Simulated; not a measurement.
Grey tin (α-Sn), treated with Hartree–Fock (plane waves, PAW).

Numerical settings: plane-wave cutoff 520 eV, 8×8×8 k mesh, finite displacements, scalar-relativistic PAW data made under PBE.

Computed at the level's own relaxed cell.

Harmonic phonon frequencies (cm⁻¹; i marks an imaginary mode):

```tsv
q point	frequencies
Γ	0 0 0 216 216 216
X	63 63 168 168 193 193
L	48 48 156 171 205 205
```

Measured, for comparison: zone-centre TO phonon frequency 200 cm⁻¹ (low temperature, zero-point motion not removed; as tabulated in Tanner et al. (2021), arXiv:2110.11888). Computed (rounded) less measured: zone-centre TO phonon frequency +8 %.

No imaginary mode appears at these points.

Note: the run passed through a metallic state, so it can have ended on another state than the lowest.
